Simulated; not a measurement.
SrVO$_{3}$ (cubic perovskite): measured values beside static-lattice DFT from the program (plane waves, PAW), each functional on its own relaxed cell.

Basis and source of the measured values:
- a, V: temperature not stated; as given in Samuel D. Marks, Lin Lin, Peng Zuo et al., Physical Review Materials (2021), arXiv:2103.05797

```csv
quantity,measured,r²SCAN
a (Å),3.842,3.841
V (Å³/atom),11.34,11.33
```

Where the basis is not the static lattice, differences also hold thermal and zero-point effects, which the calculations leave out.

Spin orders computed, not proven ground states: SrVO3, cubic perovskite ferromagnetic. The cell was relaxed under the symmetry of its start. No Hubbard U is applied. Scalar-relativistic: spin–orbit coupling is off unless named, which matters more the heavier the elements.

Potentials: the later of the program's two PAW sets.

The program is a plane-wave DFT code.
